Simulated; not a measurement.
With PBE in a plane-wave PAW code, BeTe in the zinc blende structure (F-43m) relaxes to a = 5.664 Å. Be has 4 nearest neighbours from 2.45 Å (tetrahedral); Te has 4 nearest neighbours from 2.45 Å (tetrahedral). Against the elements it lies at -0.36 eV/atom, with no fitted shifts.

It is gapped at this level: 2.03 eV (indirect). The valence maximum lies at Γ and the conduction minimum at X (3 equivalent valleys). HSE06 on the same cell gives 2.70 eV. Gap from PBE with spin–orbit coupling: 1.74 eV. Electrons at the band edge weigh 0.26, 0.26, 1.9 mₑ (principal values).

An equation-of-state fit gives a bulk modulus of 56.4 GPa. The relaxed-ion elastic constants in GPa are C11 = 96.6, C12 = 36.5, C44 = 49.4. The elastic constants imply a Debye temperature near 331 K. Perturbation theory gives ε∞ = 7.41. Letting the ions move raises it to ε0 = 8.57. Born charges are Be +1.36, Te -1.36 e. Without the LO–TO term the highest mode at Γ lies at 454 cm⁻¹. Bader charges are Be +1.47, Te -1.47 e.

Measured, for comparison: gap (eV) 2.80 [temperature not stated; as given in arXiv:1807.05623] against 2.03 (1.74 with spin–orbit coupling); HSE06 2.70; a (Å) 5.626 [temperature not stated; as given in Fabio Bernardini, Maria Peressi, Vincenzo Fiorentini, Physical review. B, Condensed matter (2000), arXiv:cond-mat/0007180] against 5.664; B₀ (GPa) 67.0 [room temperature; as given in arXiv:2303.01780] against 56.4. The calculation is for a static lattice.

The PBE relaxation kept the symmetry of its start; of distortions, only those at the zone centre were tested. The volume moved by 30 % from the start of the relaxation. The references are the lowest solids computed at this level, not always the standard phases. Spin–orbit coupling is left out wherever it is not named.

Potentials: the later of the program's two PAW sets.
